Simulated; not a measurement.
According to PBE (plane waves, PAW), RuO2 in the rutile structure (P4_2/mnm) relaxes to a = 4.523 Å, c = 3.120 Å. Ru has 6 nearest neighbours from 1.96 Å (octahedral); O has 3 nearest neighbours from 1.96 Å (trigonal planar). Against the elements it lies at -1.00 eV/atom, with no fitted shifts.

Electronic character: metallic (no gap). Gap from PBE with spin–orbit coupling: none (metallic).

The bulk modulus is 250 GPa.

Measured, for comparison: a (Å) 4.497 [room temperature; as given in Zenji Hiroi, Progress in Solid State Chemistry (2015), arXiv:1503.02262] against 4.523; c (Å) 3.105 [room temperature; as given in Zenji Hiroi, Progress in Solid State Chemistry (2015), arXiv:1503.02262] against 3.120; B₀ (GPa) 270 [room temperature; as given in YANLING LI, ZHI ZENG, International Journal of Modern Physics C (2008), arXiv:0807.3251] against 250. The calculation is for a static lattice.

Symmetry was held in the PBE relaxation. No spin polarisation was allowed. The references are the lowest solids computed at this level, not always the standard phases (solids in place of the gases). Spin–orbit coupling is left out wherever it is not named.

Potentials: the earlier of the program's two PAW sets.
